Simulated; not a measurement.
Species: S₂, charge 0, multiplicity 3. SMILES: S=S
Coordinates optimised at B3LYP-D3(BJ)/def2-TZVP:
```
S
S 1 1.9037
```
Charge 0, spin multiplicity 3.

Wanted: enthalpy of formation at 298 K, in kcal/mol. Terms: non-relativistic; UHF or UKS for open shells; no spin-orbit coupling. First-principles rows: single points at B3LYP-D3(BJ) geometries, with unscaled harmonic terms from B3LYP/6-31G* at its own minima, enthalpies of formation by atomisation with measured atoms.

```csv
species,coefficient,"E at B3LYP/STO-3G, Eh","E at wB97M-V/def2-TZVPD, Eh","H(298 K) - E, kcal/mol"
S=S (triplet),+1,-787.52624,-796.35066,3.15
S atom,-2,-393.67266,-398.09150,-
```

The atoms take no thermal term, since their enthalpies of formation at 0 K are used: the result is the sum of coefficient times E, plus the molecule's thermal term, plus number times (enthalpy of formation minus H(298) - H(0)) over the atoms. Measured values of the atoms (G2/97 table in ASE), kcal/mol:

| atom | number | enthalpy of formation of the gas at 0 K | H(298) - H(0) of the element's standard state |
|---|---|---|---|
| S | 2 | 65.66 | 1.05 |

Measured values: G2/97 table in ASE (Curtiss et al.); they hold spin-orbit and core effects, anharmonicity.  Value to compare with, the measured value: 30.7 kcal/mol. 1 Eh = 627.5095 kcal/mol.

Task: Compute it at each level from the table, and compare with the measured value.

Result: 
- B3LYP/STO-3G: the sum of coefficient times E is -0.18092 Eh, or -113.53 kcal/mol; the thermal terms add 3.15; the atoms' measured terms add 129.22. Result: 18.8 kcal/mol. Its error against the measured value is -11.9 kcal/mol.
- wB97M-V/def2-TZVPD: the sum of coefficient times E is -0.16766 Eh, or -105.21 kcal/mol; the thermal terms add 3.15; the atoms' measured terms add 129.22. Result: 27.2 kcal/mol. Its error against the measured value is -3.5 kcal/mol.
